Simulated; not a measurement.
**SiH (quartet): trial inputs and their diagnosis at distance Si1–H2 = 1.623 Å**

3 inputs are run for SiH (quartet) as typed; the log has to tell whether the result can be used and what must change.

Computed with an electronic-structure code, Gaussian basis. Level: the settings change from run to run.

18 further runs of the same task are left out: 1 for a mislabelled method, 11 that didn't finish, 6 set aside as unsound or not needed.

### 1 What is computed

The geometry derives from a PBE0/def2-TZVP stationary point (not a proven minimum). One bond is set to the value named and the two fragments are kept rigid.

2 atoms, charge 0, spin multiplicity 4.

Atoms are counted from 1 here; the program's logs count them from 0.

Bond lengths: Si1–H2 1.623 Å.

### 2 Try 1

in.yaml

```yaml
crystal:
  periodic: [false, false, false]
  atoms:
    - {symbol: Si, position_ang: [0.000000, 0.000000, 0.000000]}
    - {symbol: H, position_ang: [0.000000, 0.000000, 1.623000]}
basis:
  gaussian: {orbitals: cc-pVTZ-DK}
magnetization: {spin_polarized: true, initial_magnetization: 4}
hamiltonian: {xc: hf}
output: {orbitals: {seedname: orbitals}}
```

The run is started by

```console
$ dft run in.yaml --threads 1 --pin off --events-out ev --progress --plain --max-ram 2393MiB
```

Output:

```text
Error: a molecule whose nuclei and cores have a total charge of 15 cannot have a net charge of 0 together with 4 unpaired electrons
```

Run time: 0.03 s. Hardware: 1 thread of Arm Neoverse V1, shared host.

What is wrong: The run was refused. The number of unpaired electrons doesn't fit the electron count. To mend it, make charge and initial_magnetization agree.

### 3 Try 2

in.yaml

```yaml
crystal:
  periodic: [false, false, false]
  atoms:
    - {symbol: Si, position_ang: [0.000000, 0.000000, 0.000000]}
    - {symbol: H, position_ang: [0.000000, 0.000000, 1.623000]}
basis:
  gaussian: {orbitals: cc-pVTZ, point_charges: [{charge: -0.50, position_ang: [2.699, -0.359, -0.901]}]}
magnetization: {spin_polarized: false, initial_magnetization: 3}
correlation: {method: sc_nevpt2, electrons: outside_noble_gas}
scf: {lower_state_search: off}
```

Launched as before.

Output:

```text
Error: this correlation method needs an active space: name one as the reference
```

Wall time 0.03 s (1 thread of Arm Neoverse V1, shared host).

Diagnosis: The run was refused. This method needs an active space and has none. To mend it, add an active_space block.

### 4 Try 3

in.yaml

```yaml
crystal:
  periodic: [false, false, false]
  atoms:
    - {symbol: Si, position_ang: [0.000000, 0.000000, 0.000000]}
    - {symbol: H, position_ang: [0.000000, 0.000000, 1.623000]}
basis:
  gaussian: {orbitals: def2-TZVPP}
magnetization: {spin_polarized: false, initial_magnetization: 3}
correlation: {method: ccsdtq, electrons: all}
```

Launched as before.

Output:

```text
Functional definition: HF
  name "HF"
  cite "Fock, Z. Phys. 61, 126 (1930) doi:10.1007/BF01340294"
  parent pbe
  exchange = exact_x
  correlation = 0
593 factors; integrals over basis functions are off by at most 2.4e-7 eV
mean field evaluation 1: about -7873.8508 eV, gradient 6.4e0 eV
mean field evaluation 2: about -7873.8523 eV, gradient 6.4e0 eV
mean field evaluation 4: about -7874.6186 eV, gradient 1.4e0 eV
mean field evaluation 8: about -7874.7266 eV, gradient 4.2e-2 eV
mean field evaluation 16: about -7874.6142 eV, gradient 1.4e0 eV
mean field -7874.72660026 eV, -289.3908648780 hartree, gradient 2.5e-6 eV, S^2 3.750000; 0 other end points of the search recorded, 0 dependent functions left out
mean field evaluation 32: about -7874.7773 eV, gradient 1.7e-4 eV
reference -7874.72660026 eV, -289.3908648780 hartree; 9, 6 occupied and 47, 50 virtual orbitals, 593 factors
Error: with its amplitudes the run needs 27.50 GiB of memory by its plan, which may be too low or too high, and 2.33 GiB are given
refused for memory
```

Run time: 2 s. Hardware: 1 thread of Arm Neoverse V1, shared host.

What is wrong: The run was refused for memory. The method is too large for the memory allowed. Fix: freeze cores, shrink the basis or take a lower level.

### 5 How the runs ended

```tsv
try	level	ended	cause	time
1	HF/cc-pVTZ-DK	refused	the number of unpaired electrons doesn't fit the electron count	0.03 s
2	'sc_nevpt2'/cc-pVTZ	refused	this method needs an active space and has none	0.03 s
3	CCSDTQ on ROHF/def2-TZVPP	out of memory	the method is too large for the memory allowed	2 s
```

2 refused, 1 out of memory.
